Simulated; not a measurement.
# CHSi (doublet): the correlation ladder at distance Si1–C2 = 1.536 Å, cc-pVDZ

How much of the correlation energy of CHSi (doublet) does each wave-function method recover here?

Method: cc-pVDZ, core rule «outside noble gas», up to 6 orbitals frozen; program: unnamed code, Gaussian basis.

To be run: UHF; CCSD(T) on ROHF; CCSD(T) on UHF; BCCD(T) on ROHF; CISD; CCSDT(Q) on ROHF; CCSDT(Q) on UHF; CASSCF and MRCISD+Q, 3 electrons in 3 orbitals; CASSCF and NEVPT2, 3 electrons in 3 orbitals; CASSCF and MRCISD+Q, 9 electrons in 9 orbitals; CASSCF and NEVPT2, 9 electrons in 9 orbitals.

26 further runs of the same task are left out: 6 for a known fault of the program, 3 for a mislabelled method, 12 that didn't finish, 5 set aside as unsound or not needed.

### 1 The system

The geometry derives from a PBE0/def2-TZVP stationary point (not a proven minimum). One bond is set to the value named and the two fragments are kept rigid.

3 atoms, charge 0, spin multiplicity 2.

Atoms are counted from 1 here; the program's logs count them from 0.

Bond lengths: Si1–C2 1.536 Å, C2–H3 1.079 Å. Angles: Si1–C2–H3 180.0°.

In the tables R marks a restricted open-shell determinant and U an unrestricted one; 'valence' is the active space of 9 electrons in 9 orbitals; 'pair' is the active space of 3 electrons in 3 orbitals; energies count from the table's Hartree-Fock row.

### 2 UHF

Input file in.yaml:

```yaml
crystal:
  periodic: [false, false, false]
  atoms:
    - {symbol: Si, position_ang: [0.000000, 0.000000, 1.383808]}
    - {symbol: C, position_ang: [0.000000, 0.000000, -0.152192]}
    - {symbol: H, position_ang: [0.000000, 0.000000, -1.231615]}
basis:
  gaussian: {orbitals: cc-pVDZ}
magnetization: {spin_polarized: true, initial_magnetization: 1}
hamiltonian: {xc: hf}
output: {orbitals: {seedname: orbitals}}
```

Launch:

```console
$ dft run in.yaml --threads 1 --pin off --events-out ev --progress --plain --max-ram 2393MiB
```

What it wrote:

```text
Functional definition: HF
  name "HF"
  cite "Fock, Z. Phys. 61, 126 (1930) doi:10.1007/BF01340294"
  parent pbe
  exchange = exact_x
  correlation = 0
362 factors; integrals over basis functions are off by at most 1.1e-3 eV
mean field evaluation 1: about -8898.8655 eV, gradient 2.4e1 eV
mean field evaluation 2: about -8898.8694 eV, gradient 2.4e1 eV
mean field evaluation 4: about -8902.6095 eV, gradient 2.7e0 eV
mean field evaluation 8: about -8902.8325 eV, gradient 9.9e-1 eV
mean field evaluation 16: about -8903.3937 eV, gradient 1.7e-5 eV
mean field evaluation 32: about -8903.3144 eV, gradient 1.9e0 eV
mean field evaluation 64: about -8904.5140 eV, gradient 2.7e-1 eV
mean field evaluation 96: about -8904.4752 eV, gradient 5.4e-1 eV
mean field evaluation 128: about -8899.6453 eV, gradient 5.6e0 eV
mean field evaluation 160: about -8904.5266 eV, gradient 1.8e-5 eV
mean field -8904.52655378 eV, -327.2353151465 hartree, gradient 1.8e-5 eV, S^2 0.788048; 4 other end points of the search recorded, 0 dependent functions left out
reference -8904.52655378 eV, -327.2353151465 hartree; 11, 10 occupied and 26, 27 virtual orbitals, 362 factors
Total energy: -8904.52655378 eV, -327.2353151465 hartree
```

It took 1 s on 1 thread of Arm Neoverse N1, shared host.

From the report: ⟨S²⟩ of the determinant 0.788 (pure doublet: 0.75).

### 3 CCSD(T) on ROHF

Changes to in.yaml since step 2:

```diff
@@ -8,4 +8,4 @@
   gaussian: {orbitals: cc-pVDZ}
-magnetization: {spin_polarized: true, initial_magnetization: 1}
-hamiltonian: {xc: hf}
-output: {orbitals: {seedname: orbitals}}
+magnetization: {spin_polarized: false, initial_magnetization: 1}
+correlation: {method: ccsd_t, electrons: outside_noble_gas}
+output: {forces: true}
```

Same command.

What it wrote, cut to the lines that bear on the results:

```text
Functional definition: HF
  name "HF"
  cite "Fock, Z. Phys. 61, 126 (1930) doi:10.1007/BF01340294"
  parent pbe
[...]
362 factors; integrals over basis functions are off by at most 1.1e-3 eV
[...]
mean field -8904.44062216 eV, -327.2321572178 hartree, gradient 1.5e-6 eV, S^2 0.750000; 4 other end points of the search recorded, 0 dependent functions left out
[...]
determinant -8904.44062216 eV, -327.2321572178 hartree, with singles and doubles -8910.15487673 eV, -327.4421522000 hartree
determinant -8902.68140012 eV, -327.1675070002 hartree, with singles and doubles -8909.08169242 eV, -327.4027134040 hartree
6 core orbitals not correlated: weight in the atoms' cores, before any rotation towards them, 1.000 or more for the frozen orbitals, at most 0.000 for the correlated occupied ones
reference -8904.44062216 eV, -327.2321572178 hartree; 5, 4 occupied and 26, 27 virtual orbitals, 362 factors
second order -4.88593305 eV of doubles, -0.04620019 eV of singles
cycle   1  -5.71432410 eV  change   -7.0e-5 eV  update   7.5e-4
[...]
cycle   8  -5.71454602 eV  change    3.9e-7 eV  update   1.2e-6
perturbative correction -0.21214059 eV, -0.0077960228 hartree
[...]
Total energy: -8910.36730877 eV, -327.4499589333 hartree
Atom 0 at     0.000000     0.000000     1.383808 Å, force     0.000000    -0.000000     9.520533 eV/Å
Atom 1 at     0.000000     0.000000    -0.152192 Å, force    -0.000000    -0.000000    -9.032930 eV/Å
Atom 2 at     0.000000     0.000000    -1.231615 Å, force     0.000000     0.000000    -0.487603 eV/Å
Dipole moment:    -0.000000    -0.000000    -0.152961 e Å
```

Wall time 3.8 s (1 thread of Arm Neoverse N1, shared host).

From the report: correlation -5.9267 eV; T1 0.020; largest double amplitude 0.10.

### 4 CCSD(T) on UHF

Changes to in.yaml since step 3:

```diff
@@ -8,3 +8,3 @@
   gaussian: {orbitals: cc-pVDZ}
-magnetization: {spin_polarized: false, initial_magnetization: 1}
+magnetization: {spin_polarized: true, initial_magnetization: 1}
 correlation: {method: ccsd_t, electrons: outside_noble_gas}
```

Same command.

What it wrote, cut to the lines that bear on the results:

```text
Functional definition: HF
  name "HF"
  cite "Fock, Z. Phys. 61, 126 (1930) doi:10.1007/BF01340294"
  parent pbe
[...]
362 factors; integrals over basis functions are off by at most 1.1e-3 eV
[...]
mean field -8904.52655378 eV, -327.2353151465 hartree, gradient 3.0e-6 eV, S^2 0.788049; 10 other end points of the search recorded, 0 dependent functions left out
determinant -8904.52655378 eV, -327.2353151465 hartree, with singles and doubles -8910.15744255 eV, -327.4422464920 hartree
determinant -8903.39374645 eV, -327.1936852451 hartree, with singles and doubles -8909.05873432 eV, -327.4018697093 hartree
6 core orbitals not correlated: weight in the atoms' cores, before any rotation towards them, 1.000 or more for the frozen orbitals, at most 0.000 for the correlated occupied ones
reference -8904.52655378 eV, -327.2353151465 hartree; 5, 4 occupied and 26, 27 virtual orbitals, 362 factors
second order -4.81365194 eV of doubles, -0.00000000 eV of singles
cycle   1  -5.63098516 eV  change   -9.6e-5 eV  update   1.2e-3
[...]
cycle  10  -5.63151260 eV  change   -2.4e-7 eV  update   3.1e-7
perturbative correction -0.20829261 eV, -0.0076546122 hartree
[...]
Total energy: -8910.36635898 eV, -327.4499240294 hartree
Atom 0 at     0.000000     0.000000     1.383808 Å, force     0.000000    -0.000000     9.495941 eV/Å
Atom 1 at     0.000000     0.000000    -0.152192 Å, force    -0.000000     0.000000    -9.010251 eV/Å
Atom 2 at     0.000000     0.000000    -1.231615 Å, force     0.000000    -0.000000    -0.485690 eV/Å
Dipole moment:    -0.000000     0.000000    -0.151210 e Å
```

Wall time 7 s (1 thread of Arm Neoverse N1, shared host).

From the report: ⟨S²⟩ of the determinant 0.788 (pure doublet: 0.75); correlation -5.8398 eV; T1 0.024; largest double amplitude 0.10.

### 5 BCCD(T) on ROHF

Changes to in.yaml since step 4:

```diff
@@ -8,4 +8,3 @@
   gaussian: {orbitals: cc-pVDZ}
-magnetization: {spin_polarized: true, initial_magnetization: 1}
-correlation: {method: ccsd_t, electrons: outside_noble_gas}
-output: {forces: true}
+magnetization: {spin_polarized: false, initial_magnetization: 1}
+correlation: {method: bccd_t, electrons: outside_noble_gas}
```

The command is unchanged.

What it wrote, cut to the lines that bear on the results:

```text
Functional definition: HF
  name "HF"
  cite "Fock, Z. Phys. 61, 126 (1930) doi:10.1007/BF01340294"
  parent pbe
[...]
362 factors; integrals over basis functions are off by at most 1.1e-3 eV
[...]
mean field -8904.44062216 eV, -327.2321572178 hartree, gradient 1.5e-6 eV, S^2 0.750000; 4 other end points of the search recorded, 0 dependent functions left out
[...]
determinant -8904.44062216 eV, -327.2321572178 hartree, with singles and doubles -8910.15487673 eV, -327.4421522000 hartree
determinant -8902.68140012 eV, -327.1675070002 hartree, with singles and doubles -8909.08169242 eV, -327.4027134040 hartree
6 core orbitals not correlated: weight in the atoms' cores, before any rotation towards them, 1.000 or more for the frozen orbitals, at most 0.000 for the correlated occupied ones
reference -8904.44062216 eV, -327.2321572178 hartree; 5, 4 occupied and 26, 27 virtual orbitals, 362 factors
second order -4.88593305 eV of doubles, -0.04620019 eV of singles
cycle   1  -5.70508470 eV  change    9.2e-3 eV  update   6.8e-3
[...]
cycle   9  -5.70619567 eV  change    3.0e-6 eV  update   8.7e-6
perturbative correction -0.22026259 eV, -0.0080945009 hartree
Total energy: -8910.36708042 eV, -327.4499505417 hartree
```

Wall time 2.9 s (1 thread of Arm Neoverse N1, shared host).

From the report: correlation -5.9265 eV; largest double amplitude 0.10.

### 6 CISD

Changes to in.yaml since step 5:

```diff
@@ -9,2 +9,2 @@
 magnetization: {spin_polarized: false, initial_magnetization: 1}
-correlation: {method: bccd_t, electrons: outside_noble_gas}
+correlation: {active_space: {ras: {orbitals: [4, 1, 26], electrons: 9, max_holes: 2, max_particles: 2}, fixed_orbitals: true}}
```

Launched as before.

What it wrote:

```text
Functional definition: HF
  name "HF"
  cite "Fock, Z. Phys. 61, 126 (1930) doi:10.1007/BF01340294"
  parent pbe
  exchange = exact_x
  correlation = 0
362 factors; integrals over basis functions are off by at most 1.1e-3 eV
mean field evaluation 1: about -8898.9031 eV, gradient 3.1e1 eV
mean field evaluation 2: about -8898.9070 eV, gradient 3.1e1 eV
mean field evaluation 4: about -8903.9963 eV, gradient 9.8e0 eV
mean field evaluation 8: about -8904.4406 eV, gradient 8.3e-4 eV
mean field evaluation 16: about -8902.6812 eV, gradient 1.8e-1 eV
mean field evaluation 32: about -8904.4406 eV, gradient 4.2e-4 eV
mean field -8904.44062216 eV, -327.2321572178 hartree, gradient 1.5e-6 eV, S^2 0.750000; 4 other end points of the search recorded, 0 dependent functions left out
reference -8904.44062216 eV, -327.2321572178 hartree; 11, 10 occupied and 26, 27 virtual orbitals, 362 factors
state -8909.75247465 eV, -327.4273641962 hartree
Total energy: -8909.75247465 eV, -327.4273641962 hartree
```

Run time: 1.9 s. Hardware: 1 thread of Arm Neoverse N1, shared host.

From the report: 8,097 determinants.

### 7 CCSDT(Q) on ROHF

Changes to in.yaml since step 6:

```diff
@@ -9,2 +9,2 @@
 magnetization: {spin_polarized: false, initial_magnetization: 1}
-correlation: {active_space: {ras: {orbitals: [4, 1, 26], electrons: 9, max_holes: 2, max_particles: 2}, fixed_orbitals: true}}
+correlation: {method: ccsdt_q, electrons: outside_noble_gas}
```

The command is unchanged.

What it wrote, cut to the lines that bear on the results:

```text
Functional definition: HF
  name "HF"
  cite "Fock, Z. Phys. 61, 126 (1930) doi:10.1007/BF01340294"
  parent pbe
[...]
666 factors; integrals over basis functions are off by at most 1.6e-7 eV
[...]
mean field -8904.44067503 eV, -327.2321591607 hartree, gradient 1.5e-6 eV, S^2 0.750000; 4 other end points of the search recorded, 0 dependent functions left out
[...]
determinant -8904.44067503 eV, -327.2321591607 hartree, with singles and doubles -8910.15493898 eV, -327.4421544876 hartree
determinant -8902.68145806 eV, -327.1675091295 hartree, with singles and doubles -8909.08174673 eV, -327.4027153997 hartree
6 core orbitals not correlated: weight in the atoms' cores, before any rotation towards them, 1.000 or more for the frozen orbitals, at most 0.000 for the correlated occupied ones
reference -8904.44067503 eV, -327.2321591607 hartree; 5, 4 occupied and 26, 27 virtual orbitals, 666 factors
second order -4.88595274 eV of doubles, -0.04620014 eV of singles
cycle   1  -5.44693181 eV  change   -5.1e-1 eV  update   8.3e-2
[...]
cycle  18  -5.95767129 eV  change   -3.5e-7 eV  update   4.2e-7
perturbative correction -0.01736131 eV, -0.0006380165 hartree
Total energy: -8910.41570763 eV, -327.4517375587 hartree
```

Run time: 14 s. Hardware: 1 thread of Arm Neoverse N1, shared host.

From the report: correlation -5.9750 eV; T1 0.021; largest double amplitude 0.11.

(Part 1 of 2 ends here.)
